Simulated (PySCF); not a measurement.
# CH4ClSi (SMILES [SiH2]CCl): UB2GP-PLYP/cc-pVTZ (density fitting with aug-cc-pvtz-jkfit), part 2 of 2

PySCF 2.14.0. The steps go on from the part before.

### Step 3. The quartet

run.py

```python
from pyscf import gto, dft, mp

mol = gto.M(
    atom='''
Si
C 1 1.907071
Cl 2 1.791199 1 109.18977
H 1 1.453272 2 111.18042 3 52.64019
H 1 1.457516 4 116.16019 2 -126.59337
H 2 1.087825 3 106.74513 1 -123.06615
H 2 1.09003 6 108.2893 3 113.94542
''',
    verbose=4,
    max_memory=1860,
    basis='cc-pvtz',
    spin=3,
)

myscf = dft.UKS(mol, xc='0.65*HF + 0.35*B88, 0.64*LYP')
myscf = myscf.density_fit(auxbasis='aug-cc-pvtz-jkfit')
myscf.max_cycle = 100
myscf.kernel()
if not myscf.converged:
    myscf = myscf.newton().run(myscf.mo_coeff, myscf.mo_occ)

pt = mp.MP2(myscf, frozen=11).run()
e_tot = myscf.e_tot + 0.36 * pt.e_corr
print('PT2 part  %.8f' % (0.36 * pt.e_corr))
print('E = %.10f Eh' % e_tot)
dip = myscf.dip_moment()
pop, q = myscf.mulliken_pop()
```

Run with:

```
OMP_NUM_THREADS=1 python run.py
```

The log of the run:

```text
PySCF version 2.14.0

[INPUT] num. atoms = 7
[INPUT] num. electrons = 41
[INPUT] charge = 0
[INPUT] spin (= nelec alpha-beta = 2S) = 3
[INPUT] symmetry False subgroup None
[INPUT] Mole.unit = angstrom
[INPUT] Symbol           X                Y                Z      unit          X                Y                Z       unit  Magmom
[INPUT]  1 Si     0.000000000000   0.000000000000   0.000000000000 AA    0.000000000000   0.000000000000   0.000000000000 Bohr   0.0
[INPUT]  2 C      1.907071000000   0.000000000000   0.000000000000 AA    3.603841890100   0.000000000000   0.000000000000 Bohr   0.0
[INPUT]  3 Cl     2.495834575039   0.000000000000   1.691671159034 AA    4.716443799043   0.000000000000   3.196795183401 Bohr   0.0
[INPUT]  4 H     -0.525075807289   1.077087992764   0.822299433557 AA   -0.992249470411   2.035401318381   1.553920721808 Bohr   0.0
[INPUT]  5 H     -0.495014014833  -0.062848300326  -1.369439340212 AA   -0.935440915856  -0.118766075011  -2.587865297206 Bohr   0.0
[INPUT]  6 H      2.340827184427  -0.872984764472  -0.482821296232 AA    4.423522283505  -1.649702115771  -0.912400016986 Bohr   0.0
[INPUT]  7 H      2.324743669047   0.892018716484  -0.466923496811 AA    4.393128844315   1.685671072140  -0.882357530097 Bohr   0.0

nuclear repulsion = 132.998821146951
number of shells = 51
number of NR pGTOs = 224
number of NR cGTOs = 154
basis = cc-pvtz
ecp = {}

******** <class 'pyscf.df.df_jk.DFUKS'> ********
method = DFUKS
initial guess = minao
damping factor = 0
level_shift factor = 0
DIIS = <class 'pyscf.scf.diis.CDIIS'>
diis_start_cycle = 1
diis_space = 8
diis_damp = 0
SCF conv_tol = 1e-09
SCF conv_tol_grad = None
SCF max_cycles = 100
direct_scf = False
number electrons alpha = 22  beta = 19
XC library pyscf.dft.libxc version 7.0.0
    S. Lehtola, C. Steigemann, M. J.T. Oliveira, and M. A.L. Marques.,  SoftwareX 7, 1–5 (2018)
XC functionals = 0.65*HF + 0.35*B88, 0.64*LYP
    A. D. Becke.,  Phys. Rev. A 38, 3098 (1988)
    C. Lee, W. Yang, and R. G. Parr.,  Phys. Rev. B 37, 785 (1988)
    B. Miehlich, A. Savin, H. Stoll, and H. Preuss.,  Chem. Phys. Lett. 157, 200 (1989)
radial grids:
    Treutler-Ahlrichs [JCP 102, 346 (1995); DOI:10.1063/1.469408] (M4) radial grids

becke partition: Becke, JCP 88, 2547 (1988); DOI:10.1063/1.454033
pruning grids: <function nwchem_prune>
grids dens level: 3
symmetrized grids: False
atomic radii adjust function: <function treutler_atomic_radii_adjust>
small_rho_cutoff = 0
Set gradient conv threshold to 3.16228e-05
tot grids = 91416
******** <class 'pyscf.df.df.DF'> ********
auxbasis = aug-cc-pvtz-jkfit
init E= -789.648966515578
[... the frontier-level lines of each cycle are left out ...]


cycle= 1 E= -789.320445340004  delta_E= 0.329  |g|= 0.212  |ddm|= 5.13


cycle= 2 E= -789.343097870991  delta_E= -0.0227  |g|= 0.213  |ddm|=  1.5


cycle= 3 E= -789.368113718192  delta_E= -0.025  |g|= 0.0379  |ddm|= 0.308


cycle= 4 E= -789.372524126323  delta_E= -0.00441  |g|= 0.0281  |ddm|= 0.386


cycle= 5 E= -789.374665051522  delta_E= -0.00214  |g|= 0.02  |ddm|= 0.236


cycle= 6 E= -789.376612248513  delta_E= -0.00195  |g|= 0.0146  |ddm|= 0.336


cycle= 7 E= -789.377670448633  delta_E= -0.00106  |g|= 0.0059  |ddm|= 0.281


cycle= 8 E= -789.377840267169  delta_E= -0.00017  |g|= 0.0023  |ddm|= 0.116


cycle= 9 E= -789.377863416562  delta_E= -2.31e-05  |g|= 0.00157  |ddm|= 0.0175


cycle= 10 E= -789.377876260967  delta_E= -1.28e-05  |g|= 0.000969  |ddm|= 0.0131


cycle= 11 E= -789.377883406105  delta_E= -7.15e-06  |g|= 0.000618  |ddm|= 0.00832


cycle= 12 E= -789.377886187764  delta_E= -2.78e-06  |g|= 0.000473  |ddm|= 0.00891


cycle= 13 E= -789.37788776558  delta_E= -1.58e-06  |g|= 0.000346  |ddm|= 0.00455


cycle= 14 E= -789.377888756298  delta_E= -9.91e-07  |g|= 0.000307  |ddm|= 0.00254


cycle= 15 E= -789.377890882917  delta_E= -2.13e-06  |g|= 0.000249  |ddm|= 0.00405


cycle= 16 E= -789.377893251657  delta_E= -2.37e-06  |g|= 0.000152  |ddm|= 0.00619


cycle= 17 E= -789.377894160545  delta_E= -9.09e-07  |g|= 9.03e-05  |ddm|= 0.00489


cycle= 18 E= -789.377894289505  delta_E= -1.29e-07  |g|= 3.62e-05  |ddm|= 0.00198


cycle= 19 E= -789.377894307185  delta_E= -1.77e-08  |g|= 1.37e-05  |ddm|= 0.000918


cycle= 20 E= -789.377894307865  delta_E= -6.8e-10  |g|= 5.55e-06  |ddm|= 0.000156


Extra cycle  E= -789.377894307939  delta_E= -7.37e-11  |g|= 3.26e-06  |ddm|= 5e-05
converged SCF energy = -789.377894307939  <S^2> = 3.7650073  2S+1 = 4.0074966

******** <class 'pyscf.mp.dfump2.DFUMP2'> ********
nocc = (np.int64(11), np.int64(8)), nmo = (143, 143)
frozen orbitals 11
E(DFUMP2) = -789.918568413495  E_corr = -0.540674105555985
E(SCS-DFUMP2) = -789.915036494547  E_corr = -0.537142186607908
E_corr(same-spin) = -0.12884623852993
E_corr(oppo-spin) = -0.411827867026054
PT2 part  -0.19464268
E = -789.5725369859 Eh
Dipole moment(X, Y, Z, Debye):  0.25233,  0.19734, -0.52760
 ** Mulliken pop       alpha | beta **
pop of  0 Si 1s        1.00058 | 1.00056
pop of  0 Si 2s        0.95250 | 0.94977
pop of  0 Si 3s        0.47673 | 0.39350
pop of  0 Si 4s        0.08767 | 0.08346
pop of  0 Si 5s        0.22978 | 0.13227
pop of  0 Si 2px       0.91827 | 0.91703
pop of  0 Si 2py       0.91758 | 0.91525
pop of  0 Si 2pz       0.91846 | 0.91748
pop of  0 Si 3px       0.28161 | 0.19213
pop of  0 Si 3py       0.40069 | 0.09300
pop of  0 Si 3pz       0.32390 | 0.23769
pop of  0 Si 4px       0.09946 | 0.09528
pop of  0 Si 4py       0.10648 | 0.09103
pop of  0 Si 4pz       0.10172 | 0.09789
pop of  0 Si 5px       0.12467 | 0.05212
pop of  0 Si 5py       0.26602 | 0.02927
pop of  0 Si 5pz       0.14292 | 0.08326
pop of  0 Si 3dxy      0.01178 | 0.00938
pop of  0 Si 3dyz      0.01366 | 0.01005
pop of  0 Si 3dz^2     0.01405 | 0.01341
pop of  0 Si 3dxz      0.03241 | 0.01496
pop of  0 Si 3dx2-y2    0.01001 | 0.01124
pop of  0 Si 4dxy      0.00643 | 0.00576
pop of  0 Si 4dyz      0.00836 | 0.00770
pop of  0 Si 4dz^2     0.01446 | 0.01256
pop of  0 Si 4dxz      0.01985 | 0.00862
pop of  0 Si 4dx2-y2    0.01620 | 0.01174
pop of  0 Si 4f-3      0.00209 | 0.00186
pop of  0 Si 4f-2      0.00119 | 0.00148
pop of  0 Si 4f-1      0.00026 | 0.00065
pop of  0 Si 4f+0      0.00320 | 0.00213
pop of  0 Si 4f+1      0.00327 | 0.00217
pop of  0 Si 4f+2      0.00306 | 0.00205
pop of  0 Si 4f+3      0.00220 | 0.00206
pop of  1 C 1s        0.97832 | 0.97820
pop of  1 C 2s        0.46423 | 0.38095
pop of  1 C 3s        0.10201 | 0.07764
pop of  1 C 4s        0.07661 | 0.16000
pop of  1 C 2px       0.15043 | 0.10136
pop of  1 C 2py       0.14886 | 0.13928
pop of  1 C 2pz       0.18974 | 0.08460
pop of  1 C 3px       0.29542 | 0.20926
pop of  1 C 3py       0.27134 | 0.24749
pop of  1 C 3pz       0.34517 | 0.18120
pop of  1 C 4px       0.11216 | 0.12136
pop of  1 C 4py       0.10519 | 0.11316
pop of  1 C 4pz       0.20486 | 0.05007
pop of  1 C 3dxy      0.00143 | 0.00085
pop of  1 C 3dyz      0.00164 | 0.00229
pop of  1 C 3dz^2     0.00185 | 0.00120
pop of  1 C 3dxz      0.00144 | 0.00080
pop of  1 C 3dx2-y2    0.00127 | 0.00077
pop of  1 C 4dxy      0.00690 | 0.00124
pop of  1 C 4dyz      0.00631 | 0.00796
pop of  1 C 4dz^2     0.00780 | 0.00725
pop of  1 C 4dxz      0.00905 | 0.00611
pop of  1 C 4dx2-y2    0.00494 | 0.00247
pop of  1 C 4f-3      0.00009 | 0.00001
pop of  1 C 4f-2     -0.00001 | 0.00003
pop of  1 C 4f-1      0.00024 | 0.00028
pop of  1 C 4f+0      0.00038 | 0.00039
pop of  1 C 4f+1      0.00023 | 0.00031
pop of  1 C 4f+2      0.00020 | 0.00025
pop of  1 C 4f+3      0.00034 | 0.00028
pop of  2 Cl 1s        1.00034 | 1.00031
pop of  2 Cl 2s        0.92887 | 0.92711
pop of  2 Cl 3s        0.62995 | 0.58903
pop of  2 Cl 4s        0.11405 | 0.11303
pop of  2 Cl 5s        0.27985 | 0.33794
pop of  2 Cl 2px       0.96856 | 0.96669
pop of  2 Cl 2py       0.96966 | 0.96967
pop of  2 Cl 2pz       0.96910 | 0.96803
pop of  2 Cl 3px       0.56782 | 0.11083
pop of  2 Cl 3py       0.54650 | 0.52634
pop of  2 Cl 3pz       0.51733 | 0.40838
pop of  2 Cl 4px       0.21909 | 0.06219
pop of  2 Cl 4py       0.21474 | 0.20938
pop of  2 Cl 4pz       0.21388 | 0.16006
pop of  2 Cl 5px       0.23692 | 0.06724
pop of  2 Cl 5py       0.25912 | 0.28034
pop of  2 Cl 5pz       0.30541 | 0.15674
pop of  2 Cl 3dxy      0.00012 | 0.00007
pop of  2 Cl 3dyz      0.00092 | 0.00082
pop of  2 Cl 3dz^2     0.01615 | 0.00286
pop of  2 Cl 3dxz      0.00967 | 0.00192
pop of  2 Cl 3dx2-y2    0.00048 | 0.00048
pop of  2 Cl 4dxy      0.00056 | 0.00025
pop of  2 Cl 4dyz      0.00430 | 0.00452
pop of  2 Cl 4dz^2     0.03862 | 0.00937
pop of  2 Cl 4dxz      0.02637 | 0.00885
pop of  2 Cl 4dx2-y2    0.00134 | 0.00220
pop of  2 Cl 4f-3      0.00013 | 0.00000
pop of  2 Cl 4f-2      0.00007 | 0.00007
pop of  2 Cl 4f-1      0.00039 | 0.00041
pop of  2 Cl 4f+0      0.00104 | 0.00068
pop of  2 Cl 4f+1      0.00134 | 0.00058
pop of  2 Cl 4f+2      0.00031 | 0.00023
pop of  2 Cl 4f+3      0.00012 | 0.00001
pop of  3 H 1s        0.12545 | 0.12272
pop of  3 H 2s        0.26240 | 0.25548
pop of  3 H 3s        0.11360 | 0.11306
pop of  3 H 2px       0.00027 | 0.00022
pop of  3 H 2py       0.00090 | 0.00088
pop of  3 H 2pz       0.00058 | 0.00043
pop of  3 H 3px       0.00172 | 0.00101
pop of  3 H 3py       0.00376 | 0.00181
pop of  3 H 3pz       0.00263 | 0.00110
pop of  3 H 3dxy      0.00007 | 0.00007
pop of  3 H 3dyz      0.00012 | 0.00012
pop of  3 H 3dz^2     0.00010 | 0.00004
pop of  3 H 3dxz      0.00007 | 0.00003
pop of  3 H 3dx2-y2    0.00011 | 0.00004
pop of  4 H 1s        0.13008 | 0.11543
pop of  4 H 2s        0.27415 | 0.24081
pop of  4 H 3s        0.11905 | 0.10893
pop of  4 H 2px       0.00035 | 0.00020
pop of  4 H 2py       0.00022 | 0.00001
pop of  4 H 2pz       0.00126 | 0.00131
pop of  4 H 3px       0.00293 | 0.00102
pop of  4 H 3py       0.00352 | 0.00037
pop of  4 H 3pz       0.00291 | 0.00230
pop of  4 H 3dxy      0.00001 | 0.00000
pop of  4 H 3dyz      0.00015 | 0.00003
pop of  4 H 3dz^2     0.00016 | 0.00015
pop of  4 H 3dxz      0.00013 | 0.00010
pop of  4 H 3dx2-y2    0.00001 | 0.00002
pop of  5 H 1s        0.13262 | 0.13378
pop of  5 H 2s        0.23023 | 0.24016
pop of  5 H 3s        0.06212 | 0.04993
pop of  5 H 2px       0.00114 | 0.00110
pop of  5 H 2py       0.00249 | 0.00224
pop of  5 H 2pz       0.00200 | 0.00099
pop of  5 H 3px       0.00626 | 0.00524
pop of  5 H 3py       0.00179 | 0.00148
pop of  5 H 3pz       0.00688 | 0.00414
pop of  5 H 3dxy      0.00034 | 0.00027
pop of  5 H 3dyz      0.00047 | 0.00025
pop of  5 H 3dz^2     0.00032 | 0.00023
pop of  5 H 3dxz      0.00017 | 0.00012
pop of  5 H 3dx2-y2    0.00034 | 0.00027
pop of  6 H 1s        0.13590 | 0.12913
pop of  6 H 2s        0.23632 | 0.23469
pop of  6 H 3s        0.06814 | 0.04970
pop of  6 H 2px       0.00110 | 0.00111
pop of  6 H 2py       0.00257 | 0.00225
pop of  6 H 2pz       0.00196 | 0.00094
pop of  6 H 3px       0.00668 | 0.00526
pop of  6 H 3py       0.00191 | 0.00143
pop of  6 H 3pz       0.00685 | 0.00399
pop of  6 H 3dxy      0.00034 | 0.00029
pop of  6 H 3dyz      0.00050 | 0.00025
pop of  6 H 3dz^2     0.00030 | 0.00023
pop of  6 H 3dxz      0.00015 | 0.00012
pop of  6 H 3dx2-y2    0.00037 | 0.00025
In total            22.00000 | 19.00000
 ** Mulliken atomic charges   ( Nelec_alpha | Nelec_beta ) **
charge of  0Si =      0.08974  (     7.51149      6.39877 )
charge of  1C =     -0.36550  (     3.48843      2.87707 )
charge of  2Cl =      0.07025  (     9.04311      7.88664 )
charge of  3H =     -0.00879  (     0.51179      0.49701 )
charge of  4H =     -0.00561  (     0.53493      0.47068 )
charge of  5H =      0.11260  (     0.44718      0.44021 )
charge of  6H =      0.10730  (     0.46307      0.42962 )
```

Wall time 27 s (1 thread of Intel Xeon at 2.80GHz (Skylake/Cascade Lake), shared host); peak memory 0.6 GiB.

### Step 4. Results

What follows sums up all 2 parts.

At UB2GP-PLYP/cc-pVTZ (density fitting with aug-cc-pvtz-jkfit), 11 core orbitals frozen:

| quantity | value |
| --- | --- |
| doublet: total energy | -789.80380 Eh |
| doublet: dipole moment (SCF part) | 1.89 D |
| doublet: HOMO energy (SCF part's orbitals) (highest over α and β) | -7.67 eV |
| doublet: LUMO energy (SCF part's orbitals) (lowest over α and β) | -0.59 eV |
| doublet: ⟨S²⟩ | 0.753 |
| quartet: total energy | -789.57254 Eh |
| quartet: dipole moment (SCF part) | 0.62 D |
| quartet: HOMO energy (SCF part's orbitals) (highest over α and β) | -3.68 eV |
| quartet: ⟨S²⟩ | 3.765 |
| vertical energy of the quartet above the doublet | 6.293 eV |

What this shows: At this shape the quartet lies 6.29 eV (607 kJ/mol) above the doublet. Mulliken charges (quartet) run from -0.37 on C2 to +0.11 on H6; they depend strongly on the basis.
